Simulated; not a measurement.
# CHN (singlet): one geometry, many settings at distance N1–C2 = 2.149 Å

Aim: run CHN (singlet) at one geometry under a spread of methods and options, and see what each costs and gives.

Program: an electronic-structure code, Gaussian basis. Level of theory: the settings change from run to run. These are calculated values, not measurements.

27 further runs of the same task are left out: 1 for a known fault of the program, 23 that didn't finish, 3 set aside as unsound or not needed.

### 1 The geometry

The geometry derives from a PBE0/def2-TZVP stationary point (not a proven minimum). One bond is set to the value named and the two fragments are kept rigid.

3 atoms, charge 0, spin multiplicity 1.

Atoms are counted from 1 here; the program's logs count them from 0.

Bond lengths: C2–H3 1.069 Å.

As a file:

| atom | x (Å) | y (Å) | z (Å) |
| --- | --- | --- | --- |
| N1 | 0.0000 | 0.0000 | 1.7889 |
| C2 | 0.0000 | 0.0000 | -0.3601 |
| H3 | 0.0000 | 0.0000 | -1.4288 |

### 2 CCSDT on UHF/STO-3G

Input file in.yaml:

```yaml
crystal:
  periodic: [false, false, false]
  atoms:
    - {symbol: N, position_ang: [0.000000, 0.000000, 1.788908]}
    - {symbol: C, position_ang: [0.000000, 0.000000, -0.360092]}
    - {symbol: H, position_ang: [0.000000, 0.000000, -1.428817]}
basis:
  gaussian: {orbitals: STO-3G}
magnetization: {spin_polarized: true, initial_magnetization: 0}
correlation: {method: ccsdt, electrons: outside_noble_gas}
```

The run is started by

```
$ dft run in.yaml --threads 1 --pin off --events-out ev --progress --plain --max-ram 2393MiB
```

Log (excerpt; [...] marks lines left out):

```text
Functional definition: HF
  name "HF"
  cite "Fock, Z. Phys. 61, 126 (1930) doi:10.1007/BF01340294"
  parent pbe
[...]
165 factors; integrals over basis functions are off by at most 2.9e-8 eV
[...]
mean field -2490.42385065 eV, -91.5213884414 hartree, gradient 3.3e-6 eV, S^2 2.805462; 5 other end points of the search recorded, 0 dependent functions left out
determinant -2490.42385065 eV, -91.5213884414 hartree, with singles and doubles -2491.19980044 eV, -91.5499040702 hartree
determinant -2487.06685304 eV, -91.3980210549 hartree, with singles and doubles -2488.28814769 eV, -91.4429028052 hartree
determinant -2479.28546829 eV, -91.1120604394 hartree, with singles and doubles -2485.97861132 eV, -91.3580289091 hartree
2 core orbitals not correlated: weight in the atoms' cores, before any rotation towards them, 1.000 or more for the frozen orbitals, at most 0.000 for the correlated occupied ones
reference -2490.42385065 eV, -91.5213884414 hartree; 5, 5 occupied and 4, 4 virtual orbitals, 165 factors
second order -0.37760560 eV of doubles, -0.00000000 eV of singles
cycle   1  -0.52679727 eV  change   -1.5e-1 eV  update   3.6e-2
[...]
cycle  35  -0.96696347 eV  change    8.3e-7 eV  update   7.8e-7
WARN: the results are in doubt because among natural orbitals full CI differs from the method by -0.099 eV
Total energy: -2491.39081411 eV, -91.5569236934 hartree
In doubt: among natural orbitals full CI differs from the method by -0.099 eV
```

Run time: 1.2 s. Hardware: 1 thread of Arm Neoverse V1, shared host.

From the report: ⟨S²⟩ of the determinant 2.805 (pure singlet: 0.00); correlation -0.9670 eV; T1 0.044; largest double amplitude 0.23. The determinant is far from a pure spin state, so its energy mixes those of several spin states (harmless only where they are near-degenerate, as at dissociation). Mind the lines of doubt at the end of the log.

### 3 NEVPT2(6,6)/6-31G

Input file in.yaml:

```yaml
crystal:
  periodic: [false, false, false]
  atoms:
    - {symbol: N, position_ang: [0.000000, 0.000000, 1.788908]}
    - {symbol: C, position_ang: [0.000000, 0.000000, -0.360092]}
    - {symbol: H, position_ang: [0.000000, 0.000000, -1.428817]}
basis:
  gaussian: {orbitals: 6-31G}
correlation: {method: sc_nevpt2, electrons: outside_noble_gas, active_space: {window: {electrons: 6, orbitals: 6}}}
accuracy: high
output: {forces: true}
```

The command is unchanged.

Log (excerpt; [...] marks lines left out):

```text
Functional definition: HF
  name "HF"
  cite "Fock, Z. Phys. 61, 126 (1930) doi:10.1007/BF01340294"
  parent pbe
[...]
465 factors; integrals over basis functions are off by at most 3.2e-9 eV
[...]
mean field -2513.96810020 eV, -92.3866236537 hartree, gradient 3.9e-8 eV, S^2 0.000000; 11 other end points of the search recorded, 0 dependent functions left out; unrestricted orbitals would lower it
reference -2513.96810020 eV, -92.3866236537 hartree; 7, 7 occupied and 13, 13 virtual orbitals, 465 factors
state -2521.92432806 eV, -92.6790096346 hartree
state -2521.92432806 eV, -92.6790096346 hartree; corrected -2523.73645948 eV, -92.7456042358 hartree
[...]
Total energy: -2523.73645948 eV, -92.7456042358 hartree
Atom 0 at     0.000000     0.000000     1.788908 Å, force     0.000000     0.000000    -3.462477 eV/Å
Atom 1 at     0.000000     0.000000    -0.360092 Å, force    -0.000000     0.000000     4.120855 eV/Å
Atom 2 at     0.000000     0.000000    -1.428817 Å, force    -0.000000    -0.000000    -0.658378 eV/Å
Dipole moment:    -0.000000    -0.000000    -0.199412 e Å
```

It took 0.75 s on 1 thread of Arm Neoverse V1, shared host.

From the report: 112 determinants; active occupations 1.62, 1.30, 1.30, 0.70, 0.70, 0.38.

### 4 BCCD(T) on RHF/6-31G

Input file in.yaml:

```yaml
crystal:
  periodic: [false, false, false]
  atoms:
    - {symbol: N, position_ang: [0.000000, 0.000000, 1.788908]}
    - {symbol: C, position_ang: [0.000000, 0.000000, -0.360092]}
    - {symbol: H, position_ang: [0.000000, 0.000000, -1.428817]}
basis:
  gaussian: {orbitals: 6-31G, point_charges: [{charge: -1.00, position_ang: [4.515, 0.366, -0.762]}]}
magnetization: {spin_polarized: false}
correlation: {method: bccd_t, electrons: all}
```

Launched as before.

Log (excerpt; [...] marks lines left out):

```text
Functional definition: HF
  name "HF"
  cite "Fock, Z. Phys. 61, 126 (1930) doi:10.1007/BF01340294"
  parent pbe
[...]
291 factors; integrals over basis functions are off by at most 2.8e-4 eV
[...]
mean field -2514.06425688 eV, -92.3901573463 hartree, gradient 3.2e-6 eV, S^2 0.000000; 15 other end points of the search recorded, 0 dependent functions left out; unrestricted orbitals would lower it
determinant -2514.06425688 eV, -92.3901573463 hartree, with singles and doubles -2521.06196650 eV, -92.6473184318 hartree
determinant -2513.98496933 eV, -92.3872435825 hartree, with singles and doubles -2521.03085536 eV, -92.6461751183 hartree
determinant -2513.53492976 eV, -92.3707049337 hartree, with singles and doubles -2522.30479963 eV, -92.6929917067 hartree
determinant -2512.88720388 eV, -92.3469014464 hartree, with singles and doubles -2518.05621947 eV, -92.5368592657 hartree
[...]
determinant -2514.06425688 eV, -92.3901573463 hartree, with singles and doubles -2522.92331140 eV, -92.7157215952 hartree
determinant -2513.53492976 eV, -92.3707049337 hartree, with singles and doubles -2522.49555885 eV, -92.7000019788 hartree
[...]
unrestricted determinant -2521.42580467 eV, -92.6606892379 hartree, S^2 2.7563
reference -2514.06425688 eV, -92.3901573463 hartree; 7, 7 occupied and 13, 13 virtual orbitals, 291 factors
second order -6.42844488 eV of doubles, -0.00000000 eV of singles
cycle   1  -1.14295820 eV  change     7.7e0 eV  update   7.8e-1
[...]
the amplitudes didn't converge, or were refused; trying again from first-order amplitudes
[...]
cycle  43  -11.21287535 eV  change   -7.9e-7 eV  update   4.6e-7
perturbative correction -3.02372898 eV, -0.1111199905 hartree
WARN: the results are in doubt because among natural orbitals full CI differs from the method by +2.834 eV
Total energy: -2528.30086120 eV, -92.9133429054 hartree
In doubt: among natural orbitals full CI differs from the method by +2.834 eV
```

It took 1.8 s on 1 thread of Arm Neoverse V1, shared host.

From the report: correlation -14.2366 eV; largest double amplitude 0.69. The program marks this result as in doubt; its last lines say why.

### 5 MRCISD+Q(8,5)/6-31G

Input file in.yaml:

```yaml
crystal:
  periodic: [false, false, false]
  atoms:
    - {symbol: N, position_ang: [0.000000, 0.000000, 1.788908]}
    - {symbol: C, position_ang: [0.000000, 0.000000, -0.360092]}
    - {symbol: H, position_ang: [0.000000, 0.000000, -1.428817]}
basis:
  gaussian: {orbitals: 6-31G}
correlation: {method: fic_mrcisd_q, electrons: valence, active_space: {window: {electrons: 8, orbitals: 5}}}
accuracy: high
```

Launched as before.

Log (excerpt; [...] marks lines left out):

```text
Functional definition: HF
  name "HF"
  cite "Fock, Z. Phys. 61, 126 (1930) doi:10.1007/BF01340294"
  parent pbe
[...]
465 factors; integrals over basis functions are off by at most 3.2e-9 eV
[...]
mean field -2513.96810020 eV, -92.3866236537 hartree, gradient 3.9e-8 eV, S^2 0.000000; 11 other end points of the search recorded, 0 dependent functions left out; unrestricted orbitals would lower it
reference -2513.96810020 eV, -92.3866236537 hartree; 7, 7 occupied and 13, 13 virtual orbitals, 465 factors
state -2517.68691178 eV, -92.5232874583 hartree
contracted CI cycle   1: correlation 0.00000000 eV, 0.0000000000 hartree, residual 1.40e1 eV
contracted CI cycle   2: correlation -3.36566309 eV, -0.1236858372 hartree, residual 3.32e0 eV
contracted CI cycle   3: correlation -3.68035275 eV, -0.1352504688 hartree, residual 2.10e0 eV
contracted CI cycle   4: correlation -3.85679511 eV, -0.1417346062 hartree, residual 2.01e0 eV
[...]
contracted CI cycle  27: correlation -4.19904072 eV, -0.1543119001 hartree, residual 1.64e-6 eV
contracted CI cycle  28: correlation -4.19904072 eV, -0.1543119001 hartree, residual 9.17e-7 eV
contracted CI cycle  29: correlation -4.19904072 eV, -0.1543119001 hartree, residual 5.10e-7 eV
contracted CI cycle  30: correlation -4.19904072 eV, -0.1543119001 hartree, residual 3.03e-7 eV
contracted CI cycle  31: correlation -4.19904072 eV, -0.1543119001 hartree, residual 2.05e-7 eV
contracted CI cycle  32: correlation -4.19904072 eV, -0.1543119001 hartree, residual 1.26e-7 eV
contracted CI cycle  33: correlation -4.19904072 eV, -0.1543119001 hartree, residual 5.88e-8 eV
contracted CI cycle  34: correlation -4.19904072 eV, -0.1543119001 hartree, residual 2.49e-8 eV
contracted CI cycle  35: correlation -4.19904072 eV, -0.1543119001 hartree, residual 1.04e-8 eV
state -2517.68691178 eV, -92.5232874583 hartree; corrected -2524.05155224 eV, -92.7571836811 hartree
WARN: 2 active orbitals are nearly empty or full. The corrections depend on them more than the energy does, and are more stable in an active space without them
Total energy: -2524.05155224 eV, -92.7571836811 hartree
```

It took 1.4 s on 1 thread of Arm Neoverse V1, shared host.

From the report: 9 determinants; active occupations 2.00, 2.00, 2.00, 1.32, 0.68. The report marks this result as in doubt.

### 6 CISD/def2-SVP

Input file in.yaml:

```yaml
crystal:
  periodic: [false, false, false]
  atoms:
    - {symbol: N, position_ang: [0.000000, 0.000000, 1.788908]}
    - {symbol: C, position_ang: [0.000000, 0.000000, -0.360092]}
    - {symbol: H, position_ang: [0.000000, 0.000000, -1.428817]}
basis:
  gaussian: {orbitals: def2-SVP}
correlation: {active_space: {ras: {orbitals: [7, 0, 26], electrons: 14, max_holes: 2, max_particles: 2}, fixed_orbitals: true}}
```

Same command.

Log (excerpt; [...] marks lines left out):

```text
Functional definition: HF
  name "HF"
  cite "Fock, Z. Phys. 61, 126 (1930) doi:10.1007/BF01340294"
  parent pbe
[...]
341 factors; integrals over basis functions are off by at most 5.0e-4 eV
[...]
mean field -2512.04358977 eV, -92.3158991997 hartree, gradient 2.9e-6 eV, S^2 0.000000; 14 other end points of the search recorded, 0 dependent functions left out
reference -2512.04358977 eV, -92.3158991997 hartree; 7, 7 occupied and 26, 26 virtual orbitals, 341 factors
state -2520.33025557 eV, -92.6204285508 hartree
Total energy: -2520.33025557 eV, -92.6204285508 hartree
```

Wall time 1.7 s (1 thread of Arm Neoverse V1, shared host).

From the report: 13,425 determinants.

### 7 CCSDT/STO-3G

Input file in.yaml:

```yaml
crystal:
  periodic: [false, false, false]
  atoms:
    - {symbol: N, position_ang: [0.000000, 0.000000, 1.788908]}
    - {symbol: C, position_ang: [0.000000, 0.000000, -0.360092]}
    - {symbol: H, position_ang: [0.000000, 0.000000, -1.428817]}
basis:
  gaussian: {orbitals: STO-3G}
magnetization: {spin_polarized: false}
hamiltonian: {xc: {name: r2SCAN}}
correlation: {method: ccsdt, electrons: all}
accuracy: high
scf: {lower_state_search: light}
```

Same command.

Log (excerpt; [...] marks lines left out):

```text
Functional definition: r2SCAN
  name "r2SCAN"
  cite "Furness, Kaplan, Ning, Perdew & Sun, J. Phys. Chem. Lett. 11, 8208 (2020) doi:10.1021/acs.jpclett.0c02405"
  cite "Furness, Kaplan, Ning, Perdew & Sun, J. Phys. Chem. Lett. 11, 9248 (2020) doi:10.1021/acs.jpclett.0c03077"
  parent r2scan
[...]
167 factors; integrals over basis functions are off by at most 1.9e-8 eV
[...]
mean field -2496.25694733 eV, -91.7357507908 hartree, gradient 2.5e-8 eV, S^2 0.000000; 6 other end points of the search recorded, 0 dependent functions left out; unrestricted orbitals would lower it
unrestricted determinant -2487.06685305 eV, -91.3980210550 hartree, S^2 2.3419
reference -2477.53770212 eV, -91.0478312174 hartree; 7, 7 occupied and 4, 4 virtual orbitals, 167 factors
second order -16.79088223 eV of doubles, -0.81488695 eV of singles
cycle   1  -8.13376746 eV  change    9.3e-1 eV  update   2.3e-1
[...]
cycle  57  -17.09031374 eV  change  -7.4e-10 eV  update  5.6e-11
WARN: the results are in doubt because among natural orbitals full CI differs from the method by +3.190 eV
Total energy: -2494.62801585 eV, -91.6758886630 hartree
In doubt: among natural orbitals full CI differs from the method by +3.190 eV
```

Wall time 4 s (1 thread of Arm Neoverse V1, shared host).

From the report: correlation -17.0903 eV; T1 0.130; largest double amplitude 0.88. The orbitals are Kohn-Sham ones, so correlation energy and T1 don't compare with those on Hartree-Fock orbitals. Mind the lines of doubt at the end of the log.

### 8 MP2 on RHF/STO-3G

Changes to in.yaml since step 7:

```diff
@@ -9,5 +9,3 @@
 magnetization: {spin_polarized: false}
-hamiltonian: {xc: {name: r2SCAN}}
-correlation: {method: ccsdt, electrons: all}
-accuracy: high
-scf: {lower_state_search: light}
+correlation: {method: mp2, electrons: all}
+output: {forces: true}
```

Launched as before.

Log (excerpt; [...] marks lines left out):

```text
Functional definition: HF
  name "HF"
  cite "Fock, Z. Phys. 61, 126 (1930) doi:10.1007/BF01340294"
  parent pbe
[...]
138 factors; integrals over basis functions are off by at most 1.4e-5 eV
[...]
mean field -2480.58995147 eV, -91.1599993122 hartree, gradient 4.0e-6 eV, S^2 0.000000; 12 other end points of the search recorded, 0 dependent functions left out; unrestricted orbitals would lower it
unrestricted determinant -2487.06680229 eV, -91.3980191898 hartree, S^2 2.3419
reference -2480.58995147 eV, -91.1599993122 hartree; 7, 7 occupied and 4, 4 virtual orbitals, 138 factors
second order -5.25505490 eV of doubles, -0.00000000 eV of singles
[...]
WARN: the method's energy lies above the unrestricted determinant's, so it is not that of the lowest state
Total energy: -2485.84500637 eV, -91.3531190178 hartree
Atom 0 at     0.000000     0.000000     1.788908 Å, force     0.000000    -0.000000    -3.838755 eV/Å
Atom 1 at     0.000000     0.000000    -0.360092 Å, force    -0.000000     0.000000     7.471856 eV/Å
Atom 2 at     0.000000     0.000000    -1.428817 Å, force     0.000000    -0.000000    -3.633101 eV/Å
Dipole moment:    -0.000000    -0.000000    -0.879327 e Å
```

Wall time 0.21 s (1 thread of Arm Neoverse V1, shared host).

The report marks this result as in doubt.

### 9 CCSD(T) on RHF/x2c-TZVPPall

Changes to in.yaml since step 8:

```diff
@@ -7,5 +7,5 @@
 basis:
-  gaussian: {orbitals: STO-3G}
+  gaussian: {orbitals: x2c-TZVPPall, point_charges: [{charge: -1.00, position_ang: [3.378, -0.488, -0.193]}]}
 magnetization: {spin_polarized: false}
-correlation: {method: mp2, electrons: all}
-output: {forces: true}
+correlation: {method: ccsd_t, electrons: all}
+scf: {lower_state_search: light}
```

The command is unchanged.

Log (excerpt; [...] marks lines left out):

```text
Functional definition: HF
  name "HF"
  cite "Fock, Z. Phys. 61, 126 (1930) doi:10.1007/BF01340294"
  parent pbe
[...]
462 factors; integrals over basis functions are off by at most 1.4e-3 eV
[...]
mean field -2516.74552149 eV, -92.4886920034 hartree, gradient 2.9e-6 eV, S^2 0.000000; 17 other end points of the search recorded, 0 dependent functions left out; unrestricted orbitals would lower it
[...]
determinant -2516.74552149 eV, -92.4886920034 hartree, with singles and doubles -2528.51384888 eV, -92.9211700581 hartree
determinant -2516.28184110 eV, -92.4716520633 hartree, with singles and doubles -2528.66851108 eV, -92.9268537891 hartree
determinant -2515.61676426 eV, -92.4472109404 hartree, with singles and doubles -2525.73608716 eV, -92.8190891977 hartree
determinant -2515.08639294 eV, -92.4277201536 hartree, with singles and doubles -2525.53927997 eV, -92.8118566668 hartree
[...]
determinant -2513.25866562 eV, -92.3605524136 hartree, with singles and doubles -2526.14804109 eV, -92.8342282254 hartree
determinant -2516.74552149 eV, -92.4886920034 hartree, with singles and doubles -2529.32415918 eV, -92.9509484122 hartree
determinant -2516.28184110 eV, -92.4716520633 hartree, with singles and doubles -2528.98974787 eV, -92.9386590233 hartree
[...]
unrestricted determinant -2523.67003468 eV, -92.7431631694 hartree, S^2 2.7523
reference -2516.74552149 eV, -92.4886920034 hartree; 7, 7 occupied and 69, 69 virtual orbitals, 462 factors
second order -10.83949396 eV of doubles, -0.00000000 eV of singles
cycle   1  -10.25401730 eV  change    -1.3e0 eV  update   1.5e-1
[...]
cycle  31  -12.57862688 eV  change    2.9e-6 eV  update   4.2e-7
perturbative correction -2.62154222 eV, -0.0963398998 hartree
WARN: the results are in doubt because among natural orbitals full CI differs from the method by +1.060 eV
Total energy: -2531.94569060 eV, -93.0472879150 hartree
Relativity: scalar
In doubt: among natural orbitals full CI differs from the method by +1.060 eV
```

Run time: 24 s. Hardware: 1 thread of Arm Neoverse V1, shared host; peak memory 0.26 GiB.

From the report: correlation -15.2002 eV; T1 0.192; largest double amplitude 0.41. The program marks this result as in doubt; its last lines say why.

### 10 The runs in one table

Where basis and cores are those of an earlier FCI/6-31G run (-2524.4266 eV), and the state is the same kind, the miss against it is given. † marks a result that the program doubts.

| level | correlated | functions | energy (eV) | from FCI (meV) | time |
| --- | --- | --- | --- | --- | --- |
| CCSDT on UHF/STO-3G † | outside noble gas | 11 | -2491.3908 |  | 1.2 s |
| NEVPT2(6,6)/6-31G | outside noble gas | 20 | -2523.7365 | 690.1 | 0.75 s |
| BCCD(T) on RHF/6-31G (beside a point charge) † | all | 20 | -2528.3009 |  | 1.8 s |
| MRCISD+Q(8,5)/6-31G † | valence | 20 | -2524.0516 |  | 1.4 s |
| CISD/def2-SVP | all | 33 | -2520.3303 |  | 1.7 s |
| CCSDT/STO-3G (on r2SCAN orbitals) † | all | 11 | -2494.6280 |  | 4 s |
| MP2 on RHF/STO-3G † | all | 11 | -2485.8450 |  | 0.21 s |
| CCSD(T) on RHF/x2c-TZVPPall (beside a point charge) † | all | 76 | -2531.9457 |  | 24 s |

### 11 Results

```
quantity                                                        value
    runs                                                            8
quickest                                  MP2 on RHF/STO-3G †, 0.21 s
 slowest  CCSD(T) on RHF/x2c-TZVPPall (beside a point charge) †, 24 s
```

**Reading.** Total energies in different bases, with other cores or another treatment of relativity can't be set against each other. CCSD(T) on RHF/x2c-TZVPPall (beside a point charge) † took 114 times as long as MP2 on RHF/STO-3G †; the jobs differ in more than the method.
